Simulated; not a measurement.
With plane-wave PAW PBEsol, Ti in the hcp (Mg type) structure (P6_3/mmc) relaxes to a = 2.902 Å, c = 4.585 Å. Ti has 12 nearest neighbours from 2.84 Å (anticuboctahedral).

Electronic character: metallic (no gap).

An equation-of-state fit gives a bulk modulus of 1190 kbar. The relaxed-ion elastic constants in GPa are C11 = 168, C12 = 104, C13 = 83.1, C33 = 199, C44 = 38.8. The elastic constants imply a Debye temperature near 373 K. The highest mode at Γ lies at 204 cm⁻¹.

Measured, for comparison: V (Å³/atom) 17.50 [static lattice; 0 K; as given in K. Lejaeghere, V. Van Speybroeck, G. Van Oost et al., Critical reviews in solid state and materials sciences (2013), arXiv:1204.2733] against 16.72; B₀ (GPa) 108 [static lattice; 0 K; as given in Vázquez-Parga, Fernández-Martínez, Viñes, J. Chem. Theory Comput. (2023), doi:10.1021/acs.jctc.3c00612] against 119; C11 (GPa) 176 [0 K or low temperature; 4 K; as given in Alberto Ferrari, Malte Schröder, Yury Lysogorskiy et al., Modelling and Simulation in Materials Science and Engineering (2019), arXiv:1905.01197] against 168. The calculation is for a static lattice.

The cell was relaxed with PBEsol under the symmetry of its start; of distortions, only those at the zone centre were tested. The run is not spin-polarised. As this level gives no gap, shear constants depend on the k-mesh and smearing (Fermi–Dirac, 0.1 eV here). As this level gives no gap, phonon frequencies hold no LO–TO term and depend on the k-mesh and smearing (Fermi–Dirac, 0.1 eV here). Axis ratios of metals converge slowly with the k-mesh, so a and c are less sure than the volume. On the denser mesh and wider smearing of the elastic run this cell carries a stress of 0.3 GPa.

Potentials: the earlier of the program's two PAW sets. The files were generated under PBE; for other functionals the program regenerates the frozen cores, and for LDA and PBEsol the local potential too.
